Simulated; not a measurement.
**Mg2+ (doublet): wave-function methods side by side, def2-QZVPP**

How much of the correlation energy of Mg2+ (doublet) does each wave-function method recover here?

Program: an electronic-structure code, Gaussian basis. Level of theory: def2-QZVPP, core rule «outside noble gas», up to 10 orbitals frozen. These are calculated values, not measurements.

Plan: UHF; ROHF; CCSD(T) on UHF.

**1. The system**

The geometry is a PBE0/def2-TZVP stationary point (not a proven minimum).

2 atoms, charge 1, spin multiplicity 2.

Atoms are counted from 1 here; the program's logs count them from 0.

No contacts short enough for the rule that draws bonds.

In the tables R marks a restricted open-shell determinant and U an unrestricted one; energies count from the table's Hartree-Fock row.

**2. UHF**

The input, in.yaml:

```yaml
crystal:
  periodic: [false, false, false]
  atoms:
    - {symbol: Mg, position_ang: [0.000000, 0.000000, 0.000000]}
    - {symbol: Mg, position_ang: [0.000000, 0.000000, 3.042000]}
basis:
  gaussian: {orbitals: "def2-QZVPP.json"}
total_charge: 1
magnetization: {spin_polarized: true, initial_magnetization: 1}
hamiltonian: {xc: hf}
output: {orbitals: {seedname: orbitals}}
```

Run with:

```sh
dft run in.yaml --threads 1 --pin off --events-out ev --progress --plain --max-ram 2393MiB
```

Log:

```text
Functional definition: HF
  name "HF"
  cite "Fock, Z. Phys. 61, 126 (1930) doi:10.1007/BF01340294"
  parent pbe
  exchange = exact_x
  correlation = 0
834 factors; their error is unknown
mean field evaluation 1: about -10857.4194 eV, gradient 3.2e0 eV
mean field evaluation 2: about -10857.5984 eV, gradient 1.5e0 eV
mean field evaluation 4: about -10857.7381 eV, gradient 4.9e-1 eV
mean field evaluation 8: about -10858.1390 eV, gradient 5.6e-2 eV
mean field -10858.13897176 eV, -399.0292473012 hartree, gradient 2.5e-5 eV, S^2 0.925066; 0 other end points of the search recorded, 0 dependent functions left out
reference -10858.13897176 eV, -399.0292473012 hartree; 12, 11 occupied and 114, 115 virtual orbitals, 834 factors
Total energy: -10858.13897176 eV, -399.0292473012 hartree
```

It took 1.9 s on 1 thread of Arm Neoverse V1, shared host.

From the report: ⟨S²⟩ of the determinant 0.925 (pure doublet: 0.75).

**3. ROHF**

Changes to in.yaml since step 2:

```diff
@@ -8,3 +8,3 @@
 total_charge: 1
-magnetization: {spin_polarized: true, initial_magnetization: 1}
+magnetization: {spin_polarized: false, initial_magnetization: 1}
 hamiltonian: {xc: hf}
```

Same command.

Log:

```text
Functional definition: HF
  name "HF"
  cite "Fock, Z. Phys. 61, 126 (1930) doi:10.1007/BF01340294"
  parent pbe
  exchange = exact_x
  correlation = 0
834 factors; their error is unknown
mean field evaluation 1: about -10857.3639 eV, gradient 3.8e0 eV
mean field evaluation 2: about -10857.4528 eV, gradient 9.7e-1 eV
mean field evaluation 4: about -10857.4624 eV, gradient 2.4e-1 eV
mean field evaluation 8: about -10857.8477 eV, gradient 1.5e-5 eV
mean field evaluation 16: about -10857.8477 eV, gradient 4.6e-6 eV
mean field evaluation 32: about -10857.8543 eV, gradient 2.8e-6 eV
mean field evaluation 64: about -10857.4528 eV, gradient 9.7e-1 eV
mean field -10857.85429069 eV, -399.0187854648 hartree, gradient 2.8e-6 eV, S^2 0.750000; 3 other end points of the search recorded, 0 dependent functions left out
reference -10857.85429069 eV, -399.0187854648 hartree; 12, 11 occupied and 114, 115 virtual orbitals, 834 factors
Total energy: -10857.85429069 eV, -399.0187854648 hartree
```

Run time: 6.5 s. Hardware: 1 thread of Arm Neoverse V1, shared host.

**4. CCSD(T) on UHF**

Changes to in.yaml since step 3:

```diff
@@ -8,4 +8,3 @@
 total_charge: 1
-magnetization: {spin_polarized: false, initial_magnetization: 1}
-hamiltonian: {xc: hf}
-output: {orbitals: {seedname: orbitals}}
+magnetization: {spin_polarized: true, initial_magnetization: 1}
+correlation: {method: ccsd_t, electrons: outside_noble_gas}
```

Run with:

```sh
dft run in.yaml --threads 4 --pin off --events-out ev --progress --plain --max-ram 9574MiB
```

Log, cut to the lines that bear on the results:

```text
Functional definition: HF
  name "HF"
  cite "Fock, Z. Phys. 61, 126 (1930) doi:10.1007/BF01340294"
  parent pbe
[...]
838 factors; integrals over basis functions are off by at most 1.3e-3 eV
[...]
mean field -10858.13935070 eV, -399.0292612269 hartree, gradient 5.9e-6 eV, S^2 0.925066; 3 other end points of the search recorded, 0 dependent functions left out
determinant -10858.13935070 eV, -399.0292612269 hartree, with singles and doubles -10859.19547002 eV, -399.0680728962 hartree
determinant -10855.48877979 eV, -398.9318545426 hartree, with singles and doubles -10856.91239219 eV, -398.9841713333 hartree
determinant -10855.21696047 eV, -398.9218653668 hartree, with singles and doubles -10857.12487648 eV, -398.9919799872 hartree
determinant -10855.17236234 eV, -398.9202264159 hartree, with singles and doubles -10857.11964444 eV, -398.9917877130 hartree
10 core orbitals not correlated: weight in the atoms' cores, before any rotation towards them, 1.000 or more for the frozen orbitals, at most 0.000 for the correlated occupied ones
reference -10858.13935070 eV, -399.0292612269 hartree; 2, 1 occupied and 114, 115 virtual orbitals, 838 factors
second order -0.62839416 eV of doubles, -0.00000000 eV of singles
cycle   1  -1.00925211 eV  change   -3.7e-2 eV  update   2.1e-2
[...]
cycle  10  -1.01907735 eV  change   -9.9e-7 eV  update   2.0e-6
perturbative correction -0.01818008 eV, -0.0006681056 hartree
Total energy: -10859.17660813 eV, -399.0673797344 hartree
```

It took 3.6 s on 4 threads of Arm Neoverse V1, shared host; peak memory 0.74 GiB.

From the report: ⟨S²⟩ of the determinant 0.925 (pure doublet: 0.75); correlation -1.0373 eV; T1 0.066; largest double amplitude 0.13.

**5. All levels against the top one**

No level here is safe as a reference; UCCSD(T) serves as a yardstick only. Rows without a time come out of other runs: HF, MP2 and CCSD of CCSD(T), CCSDT of CCSDT(Q).

Differences are taken before rounding.

```tsv
method	energy from the lowest RHF (meV)	from UCCSD(T) (meV)	time
RHF	0.0	+1322.3	
UHF	-285.1	+1037.3	
UMP2	-913.5	+408.9	
UCCSD	-1304.1	+18.2	
UCCSD(T)	-1322.3	0	3.6 s
```

**6. What came out**

```
                     quantity       value
UCCSD(T) below the RHF energy  -1.3223 eV
           UMP2 from UCCSD(T)  +408.9 meV
```

**Reading.** Warnings: spin contamination.
